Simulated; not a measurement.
# C4H7F: single points with varied inputs, part 2 of 2

Gaussian basis; the settings change from run to run.

**7. revPBE/aug-cc-pVTZ**

in.yaml

```yaml
crystal:
  periodic: [false, false, false]
  atoms:
    - {symbol: C, position_ang: [-0.123663, 1.523055, 0.162105]}
    - {symbol: C, position_ang: [0.003761, 0.208531, 0.043176]}
    - {symbol: C, position_ang: [0.894250, -0.623265, 0.908934]}
    - {symbol: C, position_ang: [-0.746611, -0.570548, -0.987019]}
    - {symbol: F, position_ang: [-1.553370, 0.221220, -1.770494]}
    - {symbol: H, position_ang: [0.429842, 2.070068, 0.916562]}
    - {symbol: H, position_ang: [-0.781687, 2.083905, -0.489127]}
    - {symbol: H, position_ang: [0.323299, -1.388061, 1.445993]}
    - {symbol: H, position_ang: [1.413169, -0.007587, 1.643468]}
    - {symbol: H, position_ang: [1.646166, -1.150812, 0.312575]}
    - {symbol: H, position_ang: [-1.381285, -1.324383, -0.503898]}
    - {symbol: H, position_ang: [-0.046672, -1.097123, -1.648275]}
basis:
  gaussian: {orbitals: aug-cc-pVTZ}
hamiltonian: {xc: {name: revPBE}}
output: {forces: true}
```

Launch:

```bash
$ dft run in.yaml --threads 4 --pin off --events-out ev --progress --plain --max-ram 10444MiB
```

Standard output, cut to the lines that bear on the results:

```text
Functional definition: revPBE
  name "revPBE"
  cite "Zhang & Yang, Phys. Rev. Lett. 80, 890 (1998) doi:10.1103/PhysRevLett.80.890"
  cite "Perdew, Burke & Ernzerhof, Phys. Rev. Lett. 77, 3865 (1996) doi:10.1103/PhysRevLett.77.3865"
[...]
1442 factors; their error is unknown
[...]
mean field -6978.88530362 eV, -256.4693044497 hartree, gradient 9.8e-6 eV, S^2 0.000000; 0 other end points of the search recorded, 0 dependent functions left out
[...]
reference -6978.88538707 eV, -256.4693075164 hartree; 20, 20 occupied and 371, 371 virtual orbitals, 1442 factors
Total energy: -6978.88538707 eV, -256.4693075164 hartree
Atom 0 at    -0.123663     1.523055     0.162105 Å, force    -0.052234     0.625099     0.065871 eV/Å
Atom 1 at     0.003761     0.208531     0.043176 Å, force     0.083887    -0.378573     0.021158 eV/Å
Atom 2 at     0.894250    -0.623265     0.908934 Å, force     0.114391    -0.080616     0.117011 eV/Å
Atom 3 at    -0.746611    -0.570548    -0.987019 Å, force     0.269111    -0.386694     0.236959 eV/Å
Atom 4 at    -1.553370     0.221220    -1.770494 Å, force    -0.620944     0.491931    -0.625867 eV/Å
Atom 5 at     0.429842     2.070068     0.916562 Å, force     0.116646     0.155145     0.167500 eV/Å
Atom 6 at    -0.781687     2.083905    -0.489127 Å, force    -0.133728     0.174068    -0.120471 eV/Å
Atom 7 at     0.323299    -1.388061     1.445993 Å, force    -0.105257    -0.189217     0.136865 eV/Å
Atom 8 at     1.413169    -0.007587     1.643468 Å, force     0.132898     0.115892     0.179062 eV/Å
Atom 9 at     1.646166    -1.150812     0.312575 Å, force     0.185105    -0.137933    -0.111843 eV/Å
Atom 10 at    -1.381285    -1.324383    -0.503898 Å, force    -0.158586    -0.222883     0.107288 eV/Å
Atom 11 at    -0.046672    -1.097123    -1.648275 Å, force     0.168712    -0.166219    -0.173533 eV/Å
Dipole moment:     0.226621    -0.251865     0.213719 e Å
```

Wall time 2.6 s (4 threads of AMD EPYC 9R45, shared host); peak memory 0.66 GiB.

Largest force 1.010 eV/Å, dipole 1.92 D.

**8. r2SCAN0/cc-pVDZ**

Set apart from the defaults: D4 dispersion.

in.yaml: that of step 7 with these lines changed.

```diff
@@ -16,4 +16,4 @@
 basis:
-  gaussian: {orbitals: aug-cc-pVTZ}
-hamiltonian: {xc: {name: revPBE}}
+  gaussian: {orbitals: cc-pVDZ}
+hamiltonian: {xc: {name: r2SCAN0}, dispersion: d4}
 output: {forces: true}
```

Launched as before.

Standard output, cut to the lines that bear on the results:

```text
Functional definition: r2SCAN0
  name "r2SCAN0"
  cite "Bursch, Neugebauer, Ehlert & Grimme, J. Chem. Phys. 156, 134105 (2022) doi:10.1063/5.0086040"
  cite "Furness, Kaplan, Ning, Perdew & Sun, J. Phys. Chem. Lett. 11, 8208 (2020) doi:10.1021/acs.jpclett.0c02405"
  cite "Furness, Kaplan, Ning, Perdew & Sun, J. Phys. Chem. Lett. 11, 9248 (2020) doi:10.1021/acs.jpclett.0c03077"
  parent r2scan
[...]
957 factors; integrals over basis functions are off by at most 7.0e-4 eV
[...]
mean field -6974.25004836 eV, -256.2989619607 hartree, gradient 2.2e-5 eV, S^2 0.000000; 0 other end points of the search recorded, 0 dependent functions left out
[...]
reference -6974.25005569 eV, -256.2989622300 hartree; 20, 20 occupied and 85, 85 virtual orbitals, 957 factors
Total energy: -6974.30917202 eV, -256.3011347152 hartree
[...]
Atom 2 at     0.894250    -0.623265     0.908934 Å, force    -0.056607     0.066432    -0.052206 eV/Å
Atom 3 at    -0.746611    -0.570548    -0.987019 Å, force    -0.074045     0.162259    -0.053781 eV/Å
Atom 4 at    -1.553370     0.221220    -1.770494 Å, force     0.040353     0.053846     0.058984 eV/Å
Atom 5 at     0.429842     2.070068     0.916562 Å, force     0.091392     0.071721     0.121363 eV/Å
Atom 6 at    -0.781687     2.083905    -0.489127 Å, force    -0.115038     0.046801    -0.124845 eV/Å
Atom 7 at     0.323299    -1.388061     1.445993 Å, force    -0.070164    -0.094064     0.062946 eV/Å
Atom 8 at     1.413169    -0.007587     1.643468 Å, force     0.067331     0.070006     0.092891 eV/Å
Atom 9 at     1.646166    -1.150812     0.312575 Å, force     0.089455    -0.066317    -0.073510 eV/Å
Atom 10 at    -1.381285    -1.324383    -0.503898 Å, force    -0.046184    -0.095936     0.065834 eV/Å
Atom 11 at    -0.046672    -1.097123    -1.648275 Å, force     0.089197    -0.072001    -0.050183 eV/Å
Dipole moment:     0.233025    -0.266745     0.218171 e Å
```

It took 1.1 s on 4 threads of AMD EPYC 9R45, shared host.

Largest force 0.293 eV/Å, dipole 2.00 D.

**9. MP2/STO-3G**

Options: atoms shaken by 0.03 Å, high accuracy.

in.yaml

```yaml
crystal:
  periodic: [false, false, false]
  atoms:
    - {symbol: C, position_ang: [-0.132086, 1.561941, 0.132368]}
    - {symbol: C, position_ang: [0.036302, 0.197034, 0.022974]}
    - {symbol: C, position_ang: [0.860892, -0.618506, 0.868792]}
    - {symbol: C, position_ang: [-0.749383, -0.566491, -1.010158]}
    - {symbol: F, position_ang: [-1.554832, 0.182114, -1.854787]}
    - {symbol: H, position_ang: [0.412764, 2.098173, 0.902398]}
    - {symbol: H, position_ang: [-0.762732, 2.088658, -0.482126]}
    - {symbol: H, position_ang: [0.301676, -1.379571, 1.431702]}
    - {symbol: H, position_ang: [1.432373, 0.004422, 1.631030]}
    - {symbol: H, position_ang: [1.607439, -1.152267, 0.328961]}
    - {symbol: H, position_ang: [-1.409371, -1.303495, -0.478432]}
    - {symbol: H, position_ang: [-0.036102, -1.113357, -1.674724]}
basis:
  gaussian: {orbitals: STO-3G}
hamiltonian: {xc: {name: HF}}
correlation: {method: mp2}
accuracy: high
output: {forces: true}
```

Same command.

Standard output, cut to the lines that bear on the results:

```text
Functional definition: HF
  name "HF"
  cite "Fock, Z. Phys. 61, 126 (1930) doi:10.1007/BF01340294"
  parent pbe
[...]
689 factors; integrals over basis functions are off by at most 5.7e-9 eV
[...]
mean field -6848.28757557 eV, -251.6699264663 hartree, gradient 4.9e-9 eV, S^2 0.000000; 0 other end points of the search recorded, 0 dependent functions left out; unrestricted orbitals would lower it
[...]
5 core orbitals not correlated: weight in the atoms' cores, before any rotation towards them, 1.000 or more for the frozen orbitals, at most 0.000 for the correlated occupied ones
reference -6848.28757557 eV, -251.6699264663 hartree; 15, 15 occupied and 12, 12 virtual orbitals, 689 factors
second order -6.56107335 eV of doubles, -0.00000000 eV of singles
[...]
Total energy: -6854.84864893 eV, -251.9110414648 hartree
[...]
Atom 2 at     0.860892    -0.618506     0.868792 Å, force     2.683564    -0.436661     4.557908 eV/Å
Atom 3 at    -0.749383    -0.566491    -1.010158 Å, force    -0.770044    -1.515969    -1.255894 eV/Å
Atom 4 at    -1.554832     0.182114    -1.854787 Å, force    -0.571131     1.042493    -0.309275 eV/Å
Atom 5 at     0.412764     2.098173     0.902398 Å, force     0.235804     0.421322     0.333218 eV/Å
Atom 6 at    -0.762732     2.088658    -0.482126 Å, force    -2.257178     1.803347    -2.284210 eV/Å
Atom 7 at     0.301676    -1.379571     1.431702 Å, force    -0.353602    -0.069388     0.101073 eV/Å
Atom 8 at     1.432373     0.004422     1.631030 Å, force    -0.794501    -0.675770    -0.806963 eV/Å
Atom 9 at     1.607439    -1.152267     0.328961 Å, force     1.243610    -0.955423    -1.176388 eV/Å
Atom 10 at    -1.409371    -1.303495    -0.478432 Å, force     0.340004    -0.238064    -0.111188 eV/Å
Atom 11 at    -0.036102    -1.113357    -1.674724 Å, force     0.101542    -0.508824     0.295008 eV/Å
Dipole moment:     0.137384    -0.143867     0.144261 e Å
```

Run time: 0.3 s. Hardware: 4 threads of AMD EPYC 9R45, shared host.

Largest force 5.726 eV/Å, dipole 1.18 D.

**10. PBE0-DH/cc-pVTZ**

This run has atoms shaken by 0.03 Å, finite nuclei.

in.yaml

```yaml
crystal:
  periodic: [false, false, false]
  atoms:
    - {symbol: C, position_ang: [-0.093272, 1.512210, 0.163666]}
    - {symbol: C, position_ang: [-0.006853, 0.219025, 0.038212]}
    - {symbol: C, position_ang: [0.883333, -0.570395, 0.949966]}
    - {symbol: C, position_ang: [-0.747010, -0.587586, -1.013564]}
    - {symbol: F, position_ang: [-1.573478, 0.264041, -1.707683]}
    - {symbol: H, position_ang: [0.430576, 2.077426, 0.919315]}
    - {symbol: H, position_ang: [-0.809090, 2.079486, -0.469807]}
    - {symbol: H, position_ang: [0.298730, -1.417339, 1.428753]}
    - {symbol: H, position_ang: [1.392976, -0.053916, 1.633575]}
    - {symbol: H, position_ang: [1.608132, -1.185564, 0.348470]}
    - {symbol: H, position_ang: [-1.440180, -1.314161, -0.519532]}
    - {symbol: H, position_ang: [-0.042181, -1.077421, -1.593236]}
basis:
  gaussian: {orbitals: cc-pVTZ, nuclear_model: gaussian}
hamiltonian: {xc: {name: PBE0-DH}}
```

The command is unchanged.

Standard output, cut to the lines that bear on the results:

```text
Functional definition: PBE0-DH
  name "PBE0-DH"
  cite "Brémond & Adamo, J. Chem. Phys. 135, 024106 (2011) doi:10.1063/1.3604569"
  cite "Perdew, Burke & Ernzerhof, Phys. Rev. Lett. 77, 3865 (1996) doi:10.1103/PhysRevLett.77.3865"
[...]
1418 factors; integrals over basis functions are off by at most 8.9e-4 eV
[...]
mean field -6969.05227023 eV, -256.1079471378 hartree, gradient 3.1e-6 eV, S^2 0.000000; 0 other end points of the search recorded, 0 dependent functions left out
5 core orbitals not correlated: weight in the atoms' cores, before any rotation towards them, 1.000 or more for the frozen orbitals, at most 0.000 for the correlated occupied ones
reference -6969.05228804 eV, -256.1079477921 hartree; 15, 15 occupied and 228, 228 virtual orbitals, 1418 factors
second order -30.40768634 eV of doubles, -0.00000000 eV of singles
Total energy: -6972.85324883 eV, -256.2476305248 hartree
```

Run time: 2.1 s. Hardware: 4 threads of AMD EPYC 9R45, shared host; peak memory 0.64 GiB.

**11. The runs in one table**

| level | charge | multiplicity | geometry | functions | energy (eV) | time |
| --- | --- | --- | --- | --- | --- | --- |
| r2SCAN/aug-pcseg-2 | 0 | 1 | shaken | 391 | -6973.673 | 3.9 s |
| revPBE0/aug-cc-pVTZ | 0 | 1 | relaxed | 391 | -6978.459 | 2.5 s |
| B97/def2-TZVPD | 0 | 3 | relaxed | 251 | -6974.461 | 5.5 s |
| wB97X-V/aug-pcseg-2 | -1 | 2 | scaled | 391 | -6975.243 | 60 s |
| B97M-V/cc-pVTZ | 0 | 1 | relaxed | 248 | -6980.170 | 2.8 s |
| revPBE/aug-cc-pVTZ | 0 | 1 | relaxed | 391 | -6978.885 | 2.6 s |
| r2SCAN0/cc-pVDZ | 0 | 1 | relaxed | 105 | -6974.309 | 1.1 s |
| MP2/STO-3G | 0 | 1 | shaken | 32 | -6854.849 | 0.3 s |
| PBE0-DH/cc-pVTZ | 0 | 1 | shaken | 248 | -6972.853 | 2.1 s |

**12. Outcome**

The summary covers parts 1 to 2.

```
                                         quantity                      value
                                             runs                          9
                                         quickest          MP2/STO-3G, 0.3 s
                                          slowest  wB97X-V/aug-pcseg-2, 60 s
spread of total energies, same state and geometry                     5.9 eV
                  dipole, same state and geometry             1.88 to 2.00 D
```

In words: Run time spans a factor of 200, from MP2/STO-3G to wB97X-V/aug-pcseg-2. The jobs differ in tasks and options as well as level. At the PBE0-D4/def2-TZVP geometry and in the same state, the sound runs without point charges leave forces up to 1.01 eV/Å (revPBE/aug-cc-pVTZ), against 13.6 eV/Å where the atoms were moved. At that geometry and state the dipole changes by 6 % between the lowest and highest value.
